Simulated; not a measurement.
# BH₃Cl (doublet): PBE-QIDH, RPA-PBE over a scan of the distance Cl1–H2 along a hydrogen transfer, cc-pVDZ

Aim: run BH₃Cl (doublet) with these functionals over a scan of the distance Cl1–H2 along a hydrogen transfer, and hold them against the top wave-function level at the same points.

Program: an electronic-structure code, Gaussian basis. Level of theory: cc-pVDZ, all electrons in the functionals, frozen cores in the correlation of double hybrids and RPA. These are calculated values, not measurements.

Plan: PBE-QIDH, RPA-PBE, at 1.189 Å; 1.279 Å; 1.324 Å; 1.369 Å; 1.413 Å; 1.458 Å; 1.503 Å; 1.548 Å; 1.593 Å.

15 further runs of the same task are left out: 9 for a known fault of the program, 4 that didn't finish, 2 set aside as unsound or not needed.

## Step 1: What is computed

The geometry derives from fragments relaxed apart (PBE0/def2-TZVP) and kept rigid, so it is no stationary point. A hydrogen atom is moved between rigid fragments.

5 atoms, charge 0, spin multiplicity 2.

Atoms are counted from 1 here; the program's logs count them from 0.

Bond lengths: Cl1–H2 1.279 Å, B3–H4 1.191 Å, B3–H5 1.191 Å. Angles: H4–B3–H5 129.4°.

No dispersion term is added.

The geometry shown and the zero of energy belong to the point 1.279 Å. The yardstick, UCCSDT(Q), and other wave-function levels (R restricted, U unrestricted, valence and pair active spaces) come from earlier runs.

## Step 2: PBE-QIDH, 1.189 Å

File in.yaml:

```yaml
crystal:
  periodic: [false, false, false]
  atoms:
    - {symbol: Cl, position_ang: [-0.764192, 0.000000, 0.000000]}
    - {symbol: H, position_ang: [0.424808, 0.000000, 0.000000]}
    - {symbol: B, position_ang: [1.998808, 0.000000, 0.000000]}
    - {symbol: H, position_ang: [2.507882, 0.000000, 1.077008]}
    - {symbol: H, position_ang: [2.507882, 0.000000, -1.077008]}
basis:
  gaussian: {orbitals: cc-pVDZ}
magnetization: {spin_polarized: true, initial_magnetization: 1}
hamiltonian: {xc: {name: PBE-QIDH}}
correlation: {electrons: outside_noble_gas}
```

The run is started by

```bash
$ dft run in.yaml --threads 1 --pin off --events-out ev --progress --plain --max-ram 2393MiB
```

What it wrote:

```text
Functional definition: PBE-QIDH
  name "PBE-QIDH"
  cite "Brémond, Sancho-García, Pérez-Jiménez & Adamo, J. Chem. Phys. 141, 031101 (2014) doi:10.1063/1.4890314"
  cite "Perdew, Burke & Ernzerhof, Phys. Rev. Lett. 77, 3865 (1996) doi:10.1103/PhysRevLett.77.3865"
  parameter a = 3^(-1/3)
  parameter c = 1/3
  exchange = (1 - a)*pbe_x + a*exact_x
  correlation = (1 - c)*pbe_c + c*(mp2_os + mp2_ss)
456 factors; integrals over basis functions are off by at most 1.2e-3 eV
mean field evaluation 1: about -13232.9765 eV, gradient 7.9e0 eV
mean field evaluation 2: about -13232.9993 eV, gradient 7.9e0 eV
mean field evaluation 4: about -13233.5703 eV, gradient 1.1e0 eV
mean field evaluation 8: about -13233.5869 eV, gradient 3.3e-2 eV
mean field evaluation 16: about -13233.5869 eV, gradient 2.2e-5 eV
mean field -13233.58691016 eV, -486.3253489010 hartree, gradient 8.0e-7 eV, S^2 0.755887; 2 other end points of the search recorded, 0 dependent functions left out
6 core orbitals not correlated: weight in the atoms' cores, before any rotation towards them, 1.000 or more for the frozen orbitals, at most 0.000 for the correlated occupied ones
reference -13233.58691881 eV, -486.3253492189 hartree; 7, 6 occupied and 34, 35 virtual orbitals, 456 factors
second order -6.86409684 eV of doubles, -0.00000000 eV of singles
Total energy: -13235.87495109 eV, -486.4094328542 hartree
```

It took 1.9 s on 1 thread of Arm Neoverse V1, shared host.

From the report: ⟨S²⟩ of the determinant 0.756 (pure doublet: 0.75).

## Step 3: PBE-QIDH, 1.279 Å

File in.yaml:

```yaml
crystal:
  periodic: [false, false, false]
  atoms:
    - {symbol: Cl, position_ang: [-0.766028, 0.000000, 0.000000]}
    - {symbol: H, position_ang: [0.512772, 0.000000, 0.000000]}
    - {symbol: B, position_ang: [1.996972, 0.000000, 0.000000]}
    - {symbol: H, position_ang: [2.506045, 0.000000, 1.077008]}
    - {symbol: H, position_ang: [2.506045, 0.000000, -1.077008]}
basis:
  gaussian: {orbitals: cc-pVDZ}
magnetization: {spin_polarized: true, initial_magnetization: 1}
hamiltonian: {xc: {name: PBE-QIDH}}
correlation: {electrons: outside_noble_gas}
```

Same command.

What it wrote (excerpt; [...] marks lines left out):

```text
Functional definition: PBE-QIDH
  name "PBE-QIDH"
  cite "Brémond, Sancho-García, Pérez-Jiménez & Adamo, J. Chem. Phys. 141, 031101 (2014) doi:10.1063/1.4890314"
  cite "Perdew, Burke & Ernzerhof, Phys. Rev. Lett. 77, 3865 (1996) doi:10.1103/PhysRevLett.77.3865"
[...]
457 factors; integrals over basis functions are off by at most 9.8e-4 eV
[...]
mean field -13233.93691694 eV, -486.3382114131 hartree, gradient 2.4e-6 eV, S^2 0.758460; 2 other end points of the search recorded, 0 dependent functions left out
6 core orbitals not correlated: weight in the atoms' cores, before any rotation towards them, 1.000 or more for the frozen orbitals, at most 0.000 for the correlated occupied ones
reference -13233.93692554 eV, -486.3382117289 hartree; 7, 6 occupied and 34, 35 virtual orbitals, 457 factors
second order -6.91954401 eV of doubles, -0.00000000 eV of singles
Total energy: -13236.24344021 eV, -486.4229745797 hartree
```

Run time: 2 s. Hardware: 1 thread of Arm Neoverse V1, shared host.

From the report: ⟨S²⟩ of the determinant 0.758 (pure doublet: 0.75).

## Step 4: PBE-QIDH, 1.324 Å

File in.yaml:

```yaml
crystal:
  periodic: [false, false, false]
  atoms:
    - {symbol: Cl, position_ang: [-0.766952, 0.000000, 0.000000]}
    - {symbol: H, position_ang: [0.557048, 0.000000, 0.000000]}
    - {symbol: B, position_ang: [1.996048, 0.000000, 0.000000]}
    - {symbol: H, position_ang: [2.505121, 0.000000, 1.077008]}
    - {symbol: H, position_ang: [2.505121, 0.000000, -1.077008]}
basis:
  gaussian: {orbitals: cc-pVDZ}
magnetization: {spin_polarized: true, initial_magnetization: 1}
hamiltonian: {xc: {name: PBE-QIDH}}
correlation: {electrons: outside_noble_gas}
```

Same command.

What it wrote (excerpt; [...] marks lines left out):

```text
Functional definition: PBE-QIDH
  name "PBE-QIDH"
  cite "Brémond, Sancho-García, Pérez-Jiménez & Adamo, J. Chem. Phys. 141, 031101 (2014) doi:10.1063/1.4890314"
  cite "Perdew, Burke & Ernzerhof, Phys. Rev. Lett. 77, 3865 (1996) doi:10.1103/PhysRevLett.77.3865"
[...]
457 factors; integrals over basis functions are off by at most 9.7e-4 eV
[...]
mean field -13234.03736827 eV, -486.3419029311 hartree, gradient 6.4e-6 eV, S^2 0.759874; 0 other end points of the search recorded, 0 dependent functions left out
6 core orbitals not correlated: weight in the atoms' cores, before any rotation towards them, 1.000 or more for the frozen orbitals, at most 0.000 for the correlated occupied ones
reference -13234.03737682 eV, -486.3419032454 hartree; 7, 6 occupied and 34, 35 virtual orbitals, 457 factors
second order -6.93538764 eV of doubles, -0.00000000 eV of singles
Total energy: -13236.34917270 eV, -486.4268601770 hartree
```

Run time: 1.8 s. Hardware: 1 thread of Arm Neoverse V1, shared host.

From the report: ⟨S²⟩ of the determinant 0.760 (pure doublet: 0.75).

From 1.279 Å: -0.106 eV.

## Step 5: PBE-QIDH, 1.369 Å

File in.yaml:

```yaml
crystal:
  periodic: [false, false, false]
  atoms:
    - {symbol: Cl, position_ang: [-0.767873, 0.000000, 0.000000]}
    - {symbol: H, position_ang: [0.601127, 0.000000, 0.000000]}
    - {symbol: B, position_ang: [1.995127, 0.000000, 0.000000]}
    - {symbol: H, position_ang: [2.504200, 0.000000, 1.077008]}
    - {symbol: H, position_ang: [2.504201, 0.000000, -1.077008]}
basis:
  gaussian: {orbitals: cc-pVDZ}
magnetization: {spin_polarized: true, initial_magnetization: 1}
hamiltonian: {xc: {name: PBE-QIDH}}
correlation: {electrons: outside_noble_gas}
```

The command is unchanged.

What it wrote (excerpt; [...] marks lines left out):

```text
Functional definition: PBE-QIDH
  name "PBE-QIDH"
  cite "Brémond, Sancho-García, Pérez-Jiménez & Adamo, J. Chem. Phys. 141, 031101 (2014) doi:10.1063/1.4890314"
  cite "Perdew, Burke & Ernzerhof, Phys. Rev. Lett. 77, 3865 (1996) doi:10.1103/PhysRevLett.77.3865"
[...]
455 factors; integrals over basis functions are off by at most 1.3e-3 eV
[...]
mean field -13234.10843254 eV, -486.3445144948 hartree, gradient 1.2e-6 eV, S^2 0.761093; 0 other end points of the search recorded, 0 dependent functions left out
6 core orbitals not correlated: weight in the atoms' cores, before any rotation towards them, 1.000 or more for the frozen orbitals, at most 0.000 for the correlated occupied ones
reference -13234.10844104 eV, -486.3445148075 hartree; 7, 6 occupied and 34, 35 virtual orbitals, 455 factors
second order -6.94058996 eV of doubles, -0.00000000 eV of singles
Total energy: -13236.42197103 eV, -486.4295354663 hartree
```

Wall time 1.7 s (1 thread of Arm Neoverse V1, shared host).

From the report: ⟨S²⟩ of the determinant 0.761 (pure doublet: 0.75).

From 1.279 Å: -0.179 eV.

## Step 6: PBE-QIDH, 1.413 Å

File in.yaml:

```yaml
crystal:
  periodic: [false, false, false]
  atoms:
    - {symbol: Cl, position_ang: [-0.768772, 0.000000, 0.000000]}
    - {symbol: H, position_ang: [0.644228, 0.000000, 0.000000]}
    - {symbol: B, position_ang: [1.994228, 0.000000, 0.000000]}
    - {symbol: H, position_ang: [2.503301, 0.000000, 1.077008]}
    - {symbol: H, position_ang: [2.503301, 0.000000, -1.077008]}
basis:
  gaussian: {orbitals: cc-pVDZ}
magnetization: {spin_polarized: true, initial_magnetization: 1}
hamiltonian: {xc: {name: PBE-QIDH}}
correlation: {electrons: outside_noble_gas}
```

Same command.

What it wrote (excerpt; [...] marks lines left out):

```text
Functional definition: PBE-QIDH
  name "PBE-QIDH"
  cite "Brémond, Sancho-García, Pérez-Jiménez & Adamo, J. Chem. Phys. 141, 031101 (2014) doi:10.1063/1.4890314"
  cite "Perdew, Burke & Ernzerhof, Phys. Rev. Lett. 77, 3865 (1996) doi:10.1103/PhysRevLett.77.3865"
[...]
455 factors; integrals over basis functions are off by at most 1.2e-3 eV
[...]
mean field -13234.15864689 eV, -486.3463598382 hartree, gradient 3.1e-6 eV, S^2 0.761890; 0 other end points of the search recorded, 0 dependent functions left out
6 core orbitals not correlated: weight in the atoms' cores, before any rotation towards them, 1.000 or more for the frozen orbitals, at most 0.000 for the correlated occupied ones
reference -13234.15865534 eV, -486.3463601489 hartree; 7, 6 occupied and 34, 35 virtual orbitals, 455 factors
second order -6.93427322 eV of doubles, -0.00000000 eV of singles
Total energy: -13236.47007975 eV, -486.4313034291 hartree
```

It took 1.7 s on 1 thread of Arm Neoverse V1, shared host.

From the report: ⟨S²⟩ of the determinant 0.762 (pure doublet: 0.75).

From 1.279 Å: -0.227 eV.

## Step 7: PBE-QIDH, 1.458 Å

File in.yaml:

```yaml
crystal:
  periodic: [false, false, false]
  atoms:
    - {symbol: Cl, position_ang: [-0.769693, 0.000000, 0.000000]}
    - {symbol: H, position_ang: [0.688307, 0.000000, 0.000000]}
    - {symbol: B, position_ang: [1.993307, 0.000000, 0.000000]}
    - {symbol: H, position_ang: [2.502380, 0.000000, 1.077008]}
    - {symbol: H, position_ang: [2.502380, 0.000000, -1.077008]}
basis:
  gaussian: {orbitals: cc-pVDZ}
magnetization: {spin_polarized: true, initial_magnetization: 1}
hamiltonian: {xc: {name: PBE-QIDH}}
correlation: {electrons: outside_noble_gas}
```

Launched as before.

What it wrote (excerpt; [...] marks lines left out):

```text
Functional definition: PBE-QIDH
  name "PBE-QIDH"
  cite "Brémond, Sancho-García, Pérez-Jiménez & Adamo, J. Chem. Phys. 141, 031101 (2014) doi:10.1063/1.4890314"
  cite "Perdew, Burke & Ernzerhof, Phys. Rev. Lett. 77, 3865 (1996) doi:10.1103/PhysRevLett.77.3865"
[...]
455 factors; integrals over basis functions are off by at most 1.2e-3 eV
[...]
mean field -13234.19391824 eV, -486.3476560366 hartree, gradient 3.5e-6 eV, S^2 0.762161; 0 other end points of the search recorded, 0 dependent functions left out
6 core orbitals not correlated: weight in the atoms' cores, before any rotation towards them, 1.000 or more for the frozen orbitals, at most 0.000 for the correlated occupied ones
reference -13234.19392664 eV, -486.3476563452 hartree; 7, 6 occupied and 34, 35 virtual orbitals, 455 factors
second order -6.91570200 eV of doubles, -0.00000000 eV of singles
Total energy: -13236.49916064 eV, -486.4323721321 hartree
```

It took 1.7 s on 1 thread of Arm Neoverse V1, shared host.

From the report: ⟨S²⟩ of the determinant 0.762 (pure doublet: 0.75).

From 1.279 Å: -0.256 eV.

## Step 8: PBE-QIDH, 1.503 Å

File in.yaml:

```yaml
crystal:
  periodic: [false, false, false]
  atoms:
    - {symbol: Cl, position_ang: [-0.770613, 0.000000, 0.000000]}
    - {symbol: H, position_ang: [0.732387, 0.000000, 0.000000]}
    - {symbol: B, position_ang: [1.992387, 0.000000, 0.000000]}
    - {symbol: H, position_ang: [2.501460, 0.000000, 1.077008]}
    - {symbol: H, position_ang: [2.501460, 0.000000, -1.077008]}
basis:
  gaussian: {orbitals: cc-pVDZ}
magnetization: {spin_polarized: true, initial_magnetization: 1}
hamiltonian: {xc: {name: PBE-QIDH}}
correlation: {electrons: outside_noble_gas}
```

Launched as before.

What it wrote (excerpt; [...] marks lines left out):

```text
Functional definition: PBE-QIDH
  name "PBE-QIDH"
  cite "Brémond, Sancho-García, Pérez-Jiménez & Adamo, J. Chem. Phys. 141, 031101 (2014) doi:10.1063/1.4890314"
  cite "Perdew, Burke & Ernzerhof, Phys. Rev. Lett. 77, 3865 (1996) doi:10.1103/PhysRevLett.77.3865"
[...]
455 factors; integrals over basis functions are off by at most 1.3e-3 eV
[...]
mean field -13234.21169749 eV, -486.3483094118 hartree, gradient 3.9e-6 eV, S^2 0.761874; 0 other end points of the search recorded, 0 dependent functions left out
6 core orbitals not correlated: weight in the atoms' cores, before any rotation towards them, 1.000 or more for the frozen orbitals, at most 0.000 for the correlated occupied ones
reference -13234.21170584 eV, -486.3483097186 hartree; 7, 6 occupied and 34, 35 virtual orbitals, 455 factors
second order -6.88538278 eV of doubles, -0.00000000 eV of singles
Total energy: -13236.50683343 eV, -486.4326541020 hartree
```

It took 1.7 s on 1 thread of Arm Neoverse V1, shared host.

From the report: ⟨S²⟩ of the determinant 0.762 (pure doublet: 0.75).

From 1.279 Å: -0.263 eV.

## Step 9: PBE-QIDH, 1.548 Å

File in.yaml:

```yaml
crystal:
  periodic: [false, false, false]
  atoms:
    - {symbol: Cl, position_ang: [-0.771533, 0.000000, 0.000000]}
    - {symbol: H, position_ang: [0.776467, 0.000000, 0.000000]}
    - {symbol: B, position_ang: [1.991467, 0.000000, 0.000000]}
    - {symbol: H, position_ang: [2.500540, 0.000000, 1.077008]}
    - {symbol: H, position_ang: [2.500540, 0.000000, -1.077008]}
basis:
  gaussian: {orbitals: cc-pVDZ}
magnetization: {spin_polarized: true, initial_magnetization: 1}
hamiltonian: {xc: {name: PBE-QIDH}}
correlation: {electrons: outside_noble_gas}
```

Launched as before.

What it wrote (excerpt; [...] marks lines left out):

```text
Functional definition: PBE-QIDH
  name "PBE-QIDH"
  cite "Brémond, Sancho-García, Pérez-Jiménez & Adamo, J. Chem. Phys. 141, 031101 (2014) doi:10.1063/1.4890314"
  cite "Perdew, Burke & Ernzerhof, Phys. Rev. Lett. 77, 3865 (1996) doi:10.1103/PhysRevLett.77.3865"
[...]
455 factors; integrals over basis functions are off by at most 1.5e-3 eV
[...]
mean field -13234.20634436 eV, -486.3481126879 hartree, gradient 4.4e-6 eV, S^2 0.761148; 0 other end points of the search recorded, 0 dependent functions left out
6 core orbitals not correlated: weight in the atoms' cores, before any rotation towards them, 1.000 or more for the frozen orbitals, at most 0.000 for the correlated occupied ones
reference -13234.20635267 eV, -486.3481129932 hartree; 7, 6 occupied and 34, 35 virtual orbitals, 455 factors
second order -6.84481366 eV of doubles, -0.00000000 eV of singles
Total energy: -13236.48795722 eV, -486.4319604140 hartree
```

Wall time 1.8 s (1 thread of Arm Neoverse V1, shared host).

From the report: ⟨S²⟩ of the determinant 0.761 (pure doublet: 0.75).

From 1.279 Å: -0.245 eV.

## Step 10: PBE-QIDH, 1.593 Å

File in.yaml:

```yaml
crystal:
  periodic: [false, false, false]
  atoms:
    - {symbol: Cl, position_ang: [-0.772453, 0.000000, 0.000000]}
    - {symbol: H, position_ang: [0.820547, 0.000000, 0.000000]}
    - {symbol: B, position_ang: [1.990547, 0.000000, 0.000000]}
    - {symbol: H, position_ang: [2.499620, 0.000000, 1.077008]}
    - {symbol: H, position_ang: [2.499620, 0.000000, -1.077008]}
basis:
  gaussian: {orbitals: cc-pVDZ}
magnetization: {spin_polarized: true, initial_magnetization: 1}
hamiltonian: {xc: {name: PBE-QIDH}}
correlation: {electrons: outside_noble_gas}
```

The command is unchanged.

What it wrote (excerpt; [...] marks lines left out):

```text
Functional definition: PBE-QIDH
  name "PBE-QIDH"
  cite "Brémond, Sancho-García, Pérez-Jiménez & Adamo, J. Chem. Phys. 141, 031101 (2014) doi:10.1063/1.4890314"
  cite "Perdew, Burke & Ernzerhof, Phys. Rev. Lett. 77, 3865 (1996) doi:10.1103/PhysRevLett.77.3865"
[...]
455 factors; integrals over basis functions are off by at most 1.6e-3 eV
[...]
mean field -13234.16833500 eV, -486.3467158699 hartree, gradient 1.3e-6 eV, S^2 0.760173; 0 other end points of the search recorded, 0 dependent functions left out
6 core orbitals not correlated: weight in the atoms' cores, before any rotation towards them, 1.000 or more for the frozen orbitals, at most 0.000 for the correlated occupied ones
reference -13234.16834328 eV, -486.3467161742 hartree; 7, 6 occupied and 34, 35 virtual orbitals, 455 factors
second order -6.79632424 eV of doubles, -0.00000000 eV of singles
Total energy: -13236.43378470 eV, -486.4299696106 hartree
```

It took 1.8 s on 1 thread of Arm Neoverse V1, shared host.

From the report: ⟨S²⟩ of the determinant 0.760 (pure doublet: 0.75).

From 1.279 Å: -0.190 eV.

## Step 11: RPA-PBE, 1.189 Å

File in.yaml:

```yaml
crystal:
  periodic: [false, false, false]
  atoms:
    - {symbol: Cl, position_ang: [-0.764192, 0.000000, 0.000000]}
    - {symbol: H, position_ang: [0.424808, 0.000000, 0.000000]}
    - {symbol: B, position_ang: [1.998808, 0.000000, 0.000000]}
    - {symbol: H, position_ang: [2.507882, 0.000000, 1.077008]}
    - {symbol: H, position_ang: [2.507882, 0.000000, -1.077008]}
basis:
  gaussian: {orbitals: cc-pVDZ}
magnetization: {spin_polarized: true, initial_magnetization: 1}
hamiltonian: {xc: {name: PBE}}
correlation: {method: rpa, electrons: outside_noble_gas}
```

Same command.

What it wrote (excerpt; [...] marks lines left out):

```text
Functional definition: PBE
  name "PBE"
  cite "Perdew, Burke & Ernzerhof, Phys. Rev. Lett. 77, 3865 (1996) doi:10.1103/PhysRevLett.77.3865"
  parent pbe
[...]
456 factors; integrals over basis functions are off by at most 1.2e-3 eV
[...]
mean field -13237.56792759 eV, -486.4716485932 hartree, gradient 3.2e-6 eV, S^2 0.752212; 4 other end points of the search recorded, 0 dependent functions left out
6 core orbitals not correlated: weight in the atoms' cores, before any rotation towards them, 1.000 or more for the frozen orbitals, at most 0.000 for the correlated occupied ones
reference -13219.09856750 eV, -485.7929121289 hartree; 7, 6 occupied and 34, 35 virtual orbitals, 456 factors
Total energy: -13230.23047012 eV, -486.2020020047 hartree
```

It took 3.7 s on 1 thread of Arm Neoverse V1, shared host.

From the report: ⟨S²⟩ of the determinant 0.752 (pure doublet: 0.75).

## Step 12: RPA-PBE, 1.279 Å

File in.yaml:

```yaml
crystal:
  periodic: [false, false, false]
  atoms:
    - {symbol: Cl, position_ang: [-0.766028, 0.000000, 0.000000]}
    - {symbol: H, position_ang: [0.512772, 0.000000, 0.000000]}
    - {symbol: B, position_ang: [1.996972, 0.000000, 0.000000]}
    - {symbol: H, position_ang: [2.506045, 0.000000, 1.077008]}
    - {symbol: H, position_ang: [2.506045, 0.000000, -1.077008]}
basis:
  gaussian: {orbitals: cc-pVDZ}
magnetization: {spin_polarized: true, initial_magnetization: 1}
hamiltonian: {xc: {name: PBE}}
correlation: {method: rpa, electrons: outside_noble_gas}
```

The command is unchanged.

What it wrote (excerpt; [...] marks lines left out):

```text
Functional definition: PBE
  name "PBE"
  cite "Perdew, Burke & Ernzerhof, Phys. Rev. Lett. 77, 3865 (1996) doi:10.1103/PhysRevLett.77.3865"
  parent pbe
[...]
457 factors; integrals over basis functions are off by at most 9.8e-4 eV
[...]
mean field -13238.00750996 eV, -486.4878029473 hartree, gradient 3.7e-6 eV, S^2 0.752268; 4 other end points of the search recorded, 0 dependent functions left out
6 core orbitals not correlated: weight in the atoms' cores, before any rotation towards them, 1.000 or more for the frozen orbitals, at most 0.000 for the correlated occupied ones
reference -13219.38273994 eV, -485.8033552735 hartree; 7, 6 occupied and 34, 35 virtual orbitals, 457 factors
Total energy: -13230.61370418 eV, -486.2160855964 hartree
```

Run time: 3.3 s. Hardware: 1 thread of Arm Neoverse V1, shared host.

From the report: ⟨S²⟩ of the determinant 0.752 (pure doublet: 0.75).

## Step 13: RPA-PBE, 1.324 Å

File in.yaml:

```yaml
crystal:
  periodic: [false, false, false]
  atoms:
    - {symbol: Cl, position_ang: [-0.766952, 0.000000, 0.000000]}
    - {symbol: H, position_ang: [0.557048, 0.000000, 0.000000]}
    - {symbol: B, position_ang: [1.996048, 0.000000, 0.000000]}
    - {symbol: H, position_ang: [2.505121, 0.000000, 1.077008]}
    - {symbol: H, position_ang: [2.505121, 0.000000, -1.077008]}
basis:
  gaussian: {orbitals: cc-pVDZ}
magnetization: {spin_polarized: true, initial_magnetization: 1}
hamiltonian: {xc: {name: PBE}}
correlation: {method: rpa, electrons: outside_noble_gas}
```

Same command.

What it wrote (excerpt; [...] marks lines left out):

```text
Functional definition: PBE
  name "PBE"
  cite "Perdew, Burke & Ernzerhof, Phys. Rev. Lett. 77, 3865 (1996) doi:10.1103/PhysRevLett.77.3865"
  parent pbe
[...]
457 factors; integrals over basis functions are off by at most 9.7e-4 eV
[...]
mean field -13238.14247691 eV, -486.4927628912 hartree, gradient 4.1e-6 eV, S^2 0.752260; 4 other end points of the search recorded, 0 dependent functions left out
6 core orbitals not correlated: weight in the atoms' cores, before any rotation towards them, 1.000 or more for the frozen orbitals, at most 0.000 for the correlated occupied ones
reference -13219.45781020 eV, -485.8061140543 hartree; 7, 6 occupied and 34, 35 virtual orbitals, 457 factors
Total energy: -13230.72977319 eV, -486.2203510540 hartree
```

Run time: 3.3 s. Hardware: 1 thread of Arm Neoverse V1, shared host.

From the report: ⟨S²⟩ of the determinant 0.752 (pure doublet: 0.75).

From 1.279 Å: -0.116 eV.

(Part 1 of 2 ends here.)
